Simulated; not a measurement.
**Question.** Ba (bcc (W type), Im-3m) is relaxed with plane-wave PAW r²SCAN. What lattice parameters of the conventional cell result?

**Answer.** a = 5.071 Å.

Measured, for comparison: a (Å) 4.995 [static lattice; 0 K; as given in Gábor I. Csonka, John P. Perdew, Adrienn Ruzsinszky et al., Physical Review B (2009), arXiv:0903.4037] against 5.071. The calculation is for a static lattice.

The cell was relaxed with r²SCAN under the symmetry of its start; phonons on a q-mesh show no instability. Scalar-relativistic: spin–orbit coupling is off unless named, which matters more the heavier the elements.

Potentials: the later of the program's two PAW sets.
